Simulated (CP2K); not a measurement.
# CClF3 (SMILES FC(F)(F)Cl) at B3LYP/6-31G(d) (spherical functions)

What is the energy change on altering one bond length of CClF3 at B3LYP/6-31G* (spherical functions)? 

Program for the calculation: CP2K 2026.2.

4 further runs of the same task are left out: 4 that didn't finish.

**Measured values to compare with.**

From NIST CCCBDB, for the gas: dipole moment 0.5 D.

The results are compared with them further down.

## Step 1: The molecule

CClF3 has 5 atoms, charge 0, and is taken as a singlet. SMILES: `FC(F)(F)Cl`. The shape is that of a PBE0-D4/def2-TZVP optimisation.

Bond lengths: F1–C2 1.322 Å, C2–F3 1.322 Å, C2–F4 1.322 Å, C2–Cl5 1.756 Å. Angles: F1–C2–F3 108.7°, F1–C2–F4 108.7°, F1–C2–Cl5 110.2°, F3–C2–F4 108.7°, F3–C2–Cl5 110.2°, F4–C2–Cl5 110.2°.

## Step 2: A single-point energy at B3LYP/6-31G(d) (spherical functions)

qs.inp reads:

```
&GLOBAL
  PROJECT_NAME qs
  RUN_TYPE ENERGY
  PRINT_LEVEL MEDIUM
&END GLOBAL

&FORCE_EVAL
  METHOD QS
  &DFT
    BASIS_SET_FILE_NAME ./6_31gs.basis
    POTENTIAL_FILE_NAME POTENTIAL
    CHARGE 0
    MULTIPLICITY 1
    ! Quickstep
    &QS
      METHOD GAPW
      EPS_DEFAULT 1.0E-10
    &END QS
    ! plane-wave cutoff in Ry
    &MGRID
      CUTOFF 280
      REL_CUTOFF 50
      NGRIDS 4
    &END MGRID
    &POISSON
      PERIODIC NONE
      POISSON_SOLVER MULTIPOLE
    &END POISSON
    ! SCF settings
    &SCF
      SCF_GUESS ATOMIC
      EPS_SCF 1.0E-07
      MAX_SCF 80
      ADDED_MOS 3
      &DIAGONALIZATION
        ALGORITHM STANDARD
      &END DIAGONALIZATION
      &MIXING
        METHOD DIRECT_P_MIXING
        ALPHA 0.4
      &END MIXING
    &END SCF
    &XC
      &XC_FUNCTIONAL
        &HYB_GGA_XC_B3LYP
        &END HYB_GGA_XC_B3LYP
      &END XC_FUNCTIONAL
      ! exact exchange
      &HF
        FRACTION 0.2
        &SCREENING
          EPS_SCHWARZ 1.0E-10
          SCREEN_ON_INITIAL_P F
        &END SCREENING
        &INTERACTION_POTENTIAL
          POTENTIAL_TYPE COULOMB
        &END INTERACTION_POTENTIAL
        &MEMORY
          MAX_MEMORY 1050
        &END MEMORY
      &END HF
    &END XC
    ! extra output
    &PRINT
      &MOMENTS
        PERIODIC F
        REFERENCE COM
        MAX_MOMENT 1
      &END MOMENTS
      &MO ON
        ENERGIES T
        OCCUPATION_NUMBERS T
        NDIGITS 6
        &EACH
          QS_SCF 0
        &END EACH
        ADD_LAST NUMERIC
      &END MO
      &LOWDIN ON
      &END LOWDIN
      &HIRSHFELD OFF
      &END HIRSHFELD
    &END PRINT
  &END DFT
  &SUBSYS
    ! box in angstrom
    &CELL
      ABC [angstrom] 9.1 9.5 9.1
      PERIODIC NONE
    &END CELL
    &COORD
      UNIT bohr
      F      0.4038345     0.0360938     2.5059658
      C     -0.0041574    -0.1559024     0.0493219
      F     -2.3614018    -0.8968640    -0.3157732
      F      1.5338907    -1.8878364    -0.8853367
      Cl     0.5221313     2.7652362    -1.4324124
    &END COORD
    &TOPOLOGY
      &CENTER_COORDINATES
      &END CENTER_COORDINATES
    &END TOPOLOGY
    &KIND F
      BASIS_SET 6-31Gs
      POTENTIAL ALL
      LEBEDEV_GRID 194
      RADIAL_GRID 100
    &END KIND
    &KIND C
      BASIS_SET 6-31Gs
      POTENTIAL ALL
      LEBEDEV_GRID 194
      RADIAL_GRID 100
    &END KIND
    &KIND Cl
      BASIS_SET 6-31Gs
      POTENTIAL ALL
      LEBEDEV_GRID 194
      RADIAL_GRID 100
    &END KIND
  &END SUBSYS
&END FORCE_EVAL
```

Command:

```console
$ OMP_NUM_THREADS=1 cp2k.psmp -i qs.inp -o qs.out
```

The program printed (excerpt; [...] marks lines left out):

```text
CP2K| version string:                                       CP2K version 2026.2
[...]
 GLOBAL| Method name                                                        CP2K
[...]
 GLOBAL| Run type                                                         ENERGY
[...]
 DFT| Spin restricted Kohn-Sham (RKS) calculation                            RKS
 DFT| Multiplicity                                                             1
[...]
 DFT| Charge                                                                   0
[...]
 FUNCTIONAL| HYB_GGA_XC_B3LYP:
[...]
 QS| Method:                                                                GAPW
[...]
 QS| Density cutoff [a.u.]:                                                140.0
[...]
 QS| Relative density cutoff [a.u.]:                                        25.0
[...]
                             - Atoms:                                          5
[...]
                             - Spherical basis functions:                     74
[...]
 Number of electrons:                                                         50
[...]
     1 P_Mix/Diag. 0.40E+00    3.1     0.61494066      -798.6275704714 -7.99E+02
[...]
    13 DIIS/Diag.  0.28E-06    0.8     0.00000008      -797.8092341912 -2.27E-13
  *** SCF run converged in    13 steps ***
[...]
  Overlap energy of the core charge distribution:               0.00000010599673
  Self energy of the core charge distribution:               -541.64534207015492
  Core Hamiltonian energy:                                   -286.75508099551757
  Hartree energy:                                              76.59643241057591
  Exchange-correlation energy:                                -13.09683448460716
  Hartree-Fock Exchange energy:                               -12.59461770755768
[...]
                     Mulliken Population Analysis
 #  Atom  Element  Kind  Atomic population                           Net charge
       1     F        1          9.243590                             -0.243590
       2     C        2          5.255667                              0.744333
       3     F        1          9.243797                             -0.243797
       4     F        1          9.244060                             -0.244060
       5     Cl       3         17.012886                             -0.012886
 # Total charge                             50.000000                  0.000000
[...]
  Dipole moment [Debye]
    X=  0.3266975E-02 Y=  0.2642211E-01 Z= -0.9107760E-02  Total=      0.0281381
 ENERGY| Total FORCE_EVAL ( QS ) energy [hartree]           -797.809234191167320
[...]
```

It took 14 s on 1 thread of Arm Neoverse V2, shared host; peak memory 0.5 GiB.

## Step 3: The distorted shape

job.inp reads:

```
&GLOBAL
 PROJECT job
 RUN_TYPE ENERGY
 PRINT_LEVEL MEDIUM
&END

&FORCE_EVAL
 METHOD QUICKSTEP
 &DFT
  BASIS_SET_FILE_NAME ./6_31gs.basis
  POTENTIAL_FILE_NAME POTENTIAL
  &QS
   METHOD GAPW
   EPS_DEFAULT 1.0E-10
  &END
  &MGRID
   CUTOFF 280
   REL_CUTOFF 50
   NGRIDS 4
  &END
  &POISSON
   PERIODIC NONE
   POISSON_SOLVER MULTIPOLE
  &END
  &SCF
   SCF_GUESS ATOMIC
   EPS_SCF 1.0E-07
   MAX_SCF 40
   &OT
    MINIMIZER CG
    PRECONDITIONER FULL_SINGLE_INVERSE
   &END
   &OUTER_SCF
    EPS_SCF 1.0E-07
    MAX_SCF 10
   &END
  &END
  &XC
   &XC_FUNCTIONAL
    &HYB_GGA_XC_B3LYP
    &END
   &END
   &HF
    FRACTION 0.2
    &SCREENING
     EPS_SCHWARZ 1.0E-10
    &END
    &MEMORY
     MAX_MEMORY 1050
    &END
   &END
  &END
  &PRINT
   &MOMENTS
    PERIODIC F
    REFERENCE COM
    MAX_MOMENT 1
   &END
   &MO_CUBES
    NLUMO 3
    NHOMO -1
    WRITE_CUBE F
   &END
   &LOWDIN ON
   &END
   &HIRSHFELD OFF
   &END
  &END
 &END
 &SUBSYS
  &CELL
   ABC 9.1 10.7 9.7
   PERIODIC NONE
  &END
  &COORD
   F     -0.009092    -1.217498     1.953359
   C     -0.224992    -1.319098     0.653359
   F     -1.472392    -1.711198     0.460159
   F      0.588908    -2.235598     0.158759
   Cl     0.276300     1.463300    -0.758000
  &END
  &TOPOLOGY
   &CENTER_COORDINATES
   &END
  &END
  &KIND F
   BASIS_SET 6-31Gs
   POTENTIAL ALL
   LEBEDEV_GRID 194
   RADIAL_GRID 100
  &END
  &KIND C
   BASIS_SET 6-31Gs
   POTENTIAL ALL
   LEBEDEV_GRID 194
   RADIAL_GRID 100
  &END
  &KIND Cl
   BASIS_SET 6-31Gs
   POTENTIAL ALL
   LEBEDEV_GRID 194
   RADIAL_GRID 100
  &END
 &END
&END
```

Command:

```console
$ OMP_NUM_THREADS=1 cp2k.psmp -i job.inp > job.out 2>&1
```

The program printed (excerpt; [...] marks lines left out):

```text
CP2K| version string:                                       CP2K version 2026.2
[...]
 GLOBAL| Method name                                                        CP2K
[...]
 GLOBAL| Run type                                                         ENERGY
[...]
 DFT| Spin restricted Kohn-Sham (RKS) calculation                            RKS
 DFT| Multiplicity                                                             1
[...]
 DFT| Charge                                                                   0
[...]
 FUNCTIONAL| HYB_GGA_XC_B3LYP:
[...]
 QS| Method:                                                                GAPW
[...]
 QS| Density cutoff [a.u.]:                                                140.0
[...]
 QS| Relative density cutoff [a.u.]:                                        25.0
[...]
                             - Atoms:                                          5
[...]
                             - Spherical basis functions:                     74
[...]
 Number of electrons:                                                         50
[...]
     1 OT CG       0.80E-01    3.0     0.95579053      -770.6295963211 -7.71E+02
[...]
    21 OT CG       0.25E-03    0.9     0.00000010      -797.6804227574 -1.48E-12
  *** SCF run converged in    21 steps ***
[...]
  Overlap energy of the core charge distribution:               0.00000008400644
  Self energy of the core charge distribution:               -541.64534207015492
  Core Hamiltonian energy:                                   -287.31527938360608
  Hartree energy:                                              77.12483312536156
  Exchange-correlation energy:                                -12.94611922826488
  Hartree-Fock Exchange energy:                               -12.52986833129032
[...]
  Dipole moment [Debye]
    X= -0.6402453E+00 Y= -0.3532508E+01 Z=  0.1796540E+01  Total=      4.0144841
[...]
 HOMO - LUMO gap [eV] :    1.855687
 ENERGY| Total FORCE_EVAL ( QS ) energy [hartree]           -797.680422757448241
[...]
```

It took 10 min on 1 thread of Arm Neoverse V2, shared host; peak memory 0.55 GiB.

## Step 4: What came out

Level: B3LYP/6-31G* (spherical functions).

| quantity | value |
| --- | --- |
| first shape: total energy | -797.80923 Eh |
| first shape: dipole moment | 0.03 D |
| first shape: HOMO energy | -9.49 eV |
| first shape: LUMO energy | 0.13 eV |
| first shape: HOMO–LUMO gap | 9.62 eV |
| distorted shape: total energy | -797.68042 Eh |
| distorted shape: dipole moment | 4.01 D |
| distorted shape: HOMO energy | -7.96 eV |
| distorted shape: LUMO energy | -6.11 eV |
| distorted shape: HOMO–LUMO gap | 1.86 eV |
| energy change with the C2–Cl5 bond stretched from 1.756 to 3.160 Å | 3.505 eV |

One bond (distorted shape) is far stretched, which a spin-restricted single reference describes badly; a broken-symmetry solution may lie lower. With the C2–Cl5 bond stretched from 1.756 to 3.160 Å the energy rises by 3.51 eV (81 kcal/mol). The first shape isn't relaxed at this level, so the change isn't measured from a minimum. A restricted reference can't describe the breaking bond well at this length. Experiment gives 0.50 D for the dipole moment (NIST CCCBDB), so the computed value is 0.47 D (94 %) too low.
